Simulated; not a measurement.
With PBEsol (plane waves, PAW), EuO in the rock salt structure (Fm-3m) relaxes to a = 4.968 Å. O has 6 nearest neighbours from 2.48 Å (octahedral); Eu has 6 nearest neighbours from 2.48 Å (octahedral). Against the elements it lies at -2.90 eV/atom, with no fitted shifts.

Electronic character: metallic (no gap). The magnetic state found is ferromagnetic.

The bulk modulus is 111 GPa. The elastic constants imply a Debye temperature near 374 K.

Measured, for comparison: gap (eV) 1.12 [compiled measured gap; temperature not stated; sources disagree; as given in Manish Kothakonda, Aaron D. Kaplan, Eric B. Isaacs et al., ACS Materials Au (2022), arXiv:2208.02841] against 0.00 (no spin–orbit coupling); a (Å) 5.127 [0 K or low temperature; 10 K; as given in arXiv:1203.6771] against 4.968; B₀ (GPa) 118 [room temperature; sources disagree; as given in arXiv:1003.2039] against 111. The calculation is for a static lattice.

The cell was relaxed with PBEsol under the symmetry of its start. Magnetic state: ferromagnetic, chosen from 3 collinear starts compared on coarse meshes (ties went to the first, and starts can fall back to one state), not a proven ground state. Textbook magnetic order: ferromagnetic. Caveat: open 4f shells can settle in a state that is not the lowest. No Hubbard U is applied. As this level gives no gap, shear constants depend on the k-mesh and smearing (Fermi–Dirac, 0.1 eV here). The references are the lowest solids computed at this level, not always the standard phases (solids in place of the gases). Spin–orbit coupling is left out wherever it is not named.

Potentials: the later of the program's two PAW sets.
